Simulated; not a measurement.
RuO2 (rutile): measured values beside static-lattice DFT from the program (plane waves, PAW), each functional on its own relaxed cell.

Basis and source of the measured values:
- a, c: room temperature; as given in Zenji Hiroi, Progress in Solid State Chemistry (2015), arXiv:1503.02262
- B₀: room temperature; as given in YANLING LI, ZHI ZENG, International Journal of Modern Physics C (2008), arXiv:0807.3251
- ΔH_f: room temperature; 298 K; as given in arXiv:1811.08952

| quantity | measured | PBE |
|---|---|---|
| a (Å) | 4.497 | 4.522 |
| c (Å) | 3.105 | 3.120 |
| B₀ (GPa) | 270 | 250 |
| ΔH_f (eV/atom) | -1.05 | -1.01 |

Where the basis is not the static lattice, differences also hold thermal and zero-point effects, which the calculations leave out.

The cell was relaxed under the symmetry of its start. Rows with no word on spin ran without spin polarisation. Spin–orbit coupling is left out wherever it is not named.

Potentials: the later of the program's two PAW sets.

The program is a plane-wave DFT code.

Formation energies count from the lowest solids of the elements computed at the same level, not from gases.
